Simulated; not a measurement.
**C₂H₄FNO: a few dozen steps of dynamics**

What does C₂H₄FNO do in its first 15 fs with a Nosé-Hoover thermostat, with the temperature set to 300 K?

Method: PBE/6-31G* with D3(BJ) with three-body dispersion; program: unnamed code, Gaussian basis.

### Step 1. The relaxed structure

The structure was relaxed beforehand with PBE0-D4 in a triple-zeta def2 set.

9 atoms, charge 0, spin multiplicity 1.

Atoms are counted from 1 here; the program's logs count them from 0.

Bond lengths: O1–C2 1.203 Å, C2–N3 1.365 Å, C2–H6 1.106 Å, N3–C4 1.414 Å, N3–H7 1.006 Å, C4–F5 1.384 Å, C4–H8 1.089 Å, C4–H9 1.091 Å. Angles: O1–C2–N3 125.0°, O1–C2–H6 123.0°, N3–C2–H6 112.0°, C2–N3–C4 122.5°, C2–N3–H7 117.8°, C4–N3–H7 118.9°, N3–C4–F5 111.2°, N3–C4–H8 108.5°, N3–C4–H9 110.4°, F5–C4–H8 108.1°, F5–C4–H9 107.0°, H8–C4–H9 111.6°.

### Step 2. The run

Contents of in.yaml:

```yaml
crystal:
  periodic: [false, false, false]
  atoms:
    - {symbol: O, position_ang: [-1.594752, 0.219370, 1.164143]}
    - {symbol: C, position_ang: [-0.461410, 0.619794, 1.116582]}
    - {symbol: N, position_ang: [0.475571, 0.212350, 0.210924]}
    - {symbol: C, position_ang: [0.166736, -0.652683, -0.863897]}
    - {symbol: F, position_ang: [-0.120884, 0.060288, -2.014270]}
    - {symbol: H, position_ang: [-0.053043, 1.356346, 1.832742]}
    - {symbol: H, position_ang: [1.372242, 0.669007, 0.225068]}
    - {symbol: H, position_ang: [-0.714438, -1.234978, -0.596647]}
    - {symbol: H, position_ang: [1.018578, -1.295793, -1.091746]}
basis:
  gaussian: {orbitals: "6-31G*"}
hamiltonian: {xc: {name: PBE}, dispersion: d3bjatm}
md: {timestep: 0.5 fs, n_steps: 30, ensemble: nvt_nose_hoover, temperature: 300, initial_velocities: maxwell_boltzmann, seed: 896}
```

Launch:

```bash
$ dft run in.yaml --threads 2 --pin off --events-out ev --progress --plain --max-ram 4352MiB
```

What it wrote, cut to the lines that bear on the results:

```text
Functional definition: PBE
  name "PBE"
  cite "Perdew, Burke & Ernzerhof, Phys. Rev. Lett. 77, 3865 (1996) doi:10.1103/PhysRevLett.77.3865"
  parent pbe
[...]
949 factors; their error is unknown
[...]
mean field -8383.67044505 eV, -308.0942061997 hartree, gradient 9.4e-6 eV, S^2 0.000000; 0 other end points of the search recorded, 0 dependent functions left out
[...]
reference -8383.67046308 eV, -308.0942068624 hartree; 20, 20 occupied and 63, 63 virtual orbitals, 949 factors
md step     0: t =     0.00 fs  T =   300.0 K  F+E_penalty+E_count = -8383.81538364 eV  E_kin = 0.271446 eV  conserved = -8383.54393764 eV  (29 SCF iters)
[...]
md step     7: t =     3.50 fs  T =   194.0 K  F+E_penalty+E_count = -8383.71841934 eV  E_kin = 0.175495 eV  conserved = -8383.54295475 eV  (32 SCF iters)
[...]
md step    14: t =     7.00 fs  T =    87.4 K  F+E_penalty+E_count = -8383.62124680 eV  E_kin = 0.079092 eV  conserved = -8383.54231766 eV  (33 SCF iters)
[...]
md step    21: t =    10.50 fs  T =   220.8 K  F+E_penalty+E_count = -8383.74307447 eV  E_kin = 0.199826 eV  conserved = -8383.54373004 eV  (34 SCF iters)
[...]
md step    28: t =    14.00 fs  T =   227.2 K  F+E_penalty+E_count = -8383.74761367 eV  E_kin = 0.205611 eV  conserved = -8383.54313781 eV  (33 SCF iters)
[...]
md step    29: t =    14.50 fs  T =   237.0 K  F+E_penalty+E_count = -8383.75673249 eV  E_kin = 0.214455 eV  conserved = -8383.54352385 eV  (34 SCF iters)
[...]
md step    30: t =    15.00 fs  T =   238.6 K  F+E_penalty+E_count = -8383.75829233 eV  E_kin = 0.215877 eV  conserved = -8383.54377946 eV  (50 SCF iters)
Total energy: -8383.75831029 eV, -308.0974351875 hartree
Atom 0 at    -1.609516     0.220393     1.154198 Å, force    -0.362341    -0.151145     0.218506 eV/Å
Atom 1 at    -0.452484     0.604668     1.177840 Å, force     0.583484    -0.451459    -1.354839 eV/Å
Atom 2 at     0.491484     0.265405     0.191061 Å, force    -0.945494    -0.505350     0.617530 eV/Å
Atom 3 at     0.148401    -0.677850    -0.870967 Å, force     0.085901     1.687139     0.568265 eV/Å
Atom 4 at    -0.113985     0.050437    -2.038281 Å, force     0.216656    -0.511688    -0.103968 eV/Å
Atom 5 at    -0.032456     1.228323     1.973718 Å, force     0.293169     0.441144     0.385181 eV/Å
Atom 6 at     1.409101     0.710162     0.197125 Å, force    -0.010441    -0.103036     0.015685 eV/Å
Atom 7 at    -0.774644    -1.196442    -0.580671 Å, force     0.084653    -0.121398     0.152108 eV/Å
Atom 8 at     1.016623    -1.335140    -0.980053 Å, force     0.054414    -0.284207    -0.498467 eV/Å
Dipole moment:     0.724807    -0.037853     0.116924 e Å
```

It took 33 s on 2 threads of AMD EPYC 7B13, shared host.

### Step 3. Frames and traces

Every 2 steps, with energies from the start:

```tsv
time (fs)	T (K)	potential (meV)	conserved (meV)	C4–H9 (Å)
0.0	300	0.0	0.00	1.091
1.0	270	27.4	0.57	1.074
2.0	221	73.2	1.32	1.068
3.0	196	95.5	1.26	1.076
4.0	194	96.9	0.69	1.093
5.0	180	109.3	0.40	1.115
6.0	135	149.8	0.79	1.133
7.0	87	194.1	1.62	1.144
8.0	87	194.7	1.79	1.144
9.0	144	142.7	0.93	1.133
10.0	205	86.7	0.23	1.115
11.0	225	68.8	0.40	1.094
12.0	213	80.8	1.05	1.078
13.0	208	85.6	1.33	1.072
14.0	227	67.8	0.80	1.079
15.0	239	57.1	0.16	1.094
```

Positions (Å) and forces (eV/Å) at 15.0 fs:

```xyz
9

O    -1.610    0.220    1.154   -0.362   -0.151    0.219
C    -0.452    0.605    1.178    0.583   -0.451   -1.355
N     0.491    0.265    0.191   -0.945   -0.505    0.618
C     0.148   -0.678   -0.871    0.086    1.687    0.568
F    -0.114    0.050   -2.038    0.217   -0.512   -0.104
H    -0.032    1.228    1.974    0.293    0.441    0.385
H     1.409    0.710    0.197   -0.010   -0.103    0.016
H    -0.775   -1.196   -0.581    0.085   -0.121    0.152
H     1.017   -1.335   -0.980    0.054   -0.284   -0.498
```

### Step 4. Summary of results

| quantity | value |
| --- | --- |
| length | 30 steps of 0.5 fs |
| temperature, first and last frame | 300, 239 K |
| temperature, second half | mean 188 K, from 79 to 239 K |
| swing of the potential | 202 meV |
| largest change of the conserved energy | 1.86 meV |
| range of C4–H9 | 1.068 to 1.145 Å |

In words: The temperature starts at 300 K and ranges from 79 to 300 K; in so small a system it swings widely. The conserved energy moves by 1.86 meV, 0.9 % of the potential's swing, so the step is short enough for this stretch. C4–H9 swings most, by 0.08 Å; no bond breaks. A run of 15 fs gives no averages.
